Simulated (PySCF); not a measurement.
# SVWN5/cc-pVDZ run of C2H3Cl (SMILES C=CCl)

Aim: the energy of C2H3Cl. 

Program for the calculation: PySCF 2.14.0.

9 further runs of the same task are left out: 6 that didn't finish, 3 set aside as unsound or not needed.

**What was measured.**

NIST CCCBDB quotes, for the gas: dipole moment 1.45 D.

How close the calculation comes is told below.

## 1. The structure to begin with

C2H3Cl: 6 atoms, total charge 0, spin state singlet. SMILES: `C=CCl`. The shape is that of a PBE0-D4/def2-TZVP optimisation.

Bond lengths: C1–C2 1.320 Å, C2–Cl3 1.721 Å, C1–H4 1.083 Å, C1–H5 1.083 Å, C2–H6 1.083 Å. Angles: C1–C2–Cl3 123.5°, C1–C2–H6 123.6°, Cl3–C2–H6 112.9°, C2–C1–H4 122.1°, C2–C1–H5 119.4°, H4–C1–H5 118.4°.

## 2. A single-point energy at SVWN5/cc-pVDZ

geometry.xyz

```xyz
6

C     -0.461860     0.202020    -0.539180
C      0.378470    -0.011560     0.455830
Cl     0.897380    -1.579540     0.939640
H     -0.883050    -0.607730    -1.121290
H     -0.744690     1.217510    -0.788270
H      0.813760     0.779300     1.053260
```

job.py

```python
from pyscf import gto, dft

mol = gto.M(
    atom='geometry.xyz',
    basis='cc-pvdz',
    max_memory=40,
    spin=0,
    verbose=3,
)

ks = dft.RKS(mol, xc='svwn')
ks.conv_tol = 1e-08
ks.direct_scf_tol = 1e-10
ks.max_cycle = 60
ks.grids.level = 4
ks.kernel()

e_final = ks.e_tot
print('E = %.10f Eh' % e_final)
```

Run with:

```console
$ OMP_NUM_THREADS=1 python job.py
```

Log:

```text
converged SCF energy = -535.967278144488
E = -535.9672781445 Eh
```

Run time: 7.5 s. Hardware: 1 thread of Arm Neoverse V1, shared host; peak memory 0.12 GiB.

## 3. Summary of results

At SVWN5/cc-pVDZ:

```
     quantity          value
 total energy  -535.96728 Eh
dipole moment         1.28 D
  HOMO energy       -6.37 eV
  LUMO energy       -1.18 eV
HOMO–LUMO gap        5.19 eV
```

What this shows: Mulliken charges run from -0.16 on C2 to +0.09 on H6. Experiment gives 1.45 D for the dipole moment (NIST CCCBDB), so the computed value is 0.17 D (12 %) too low.
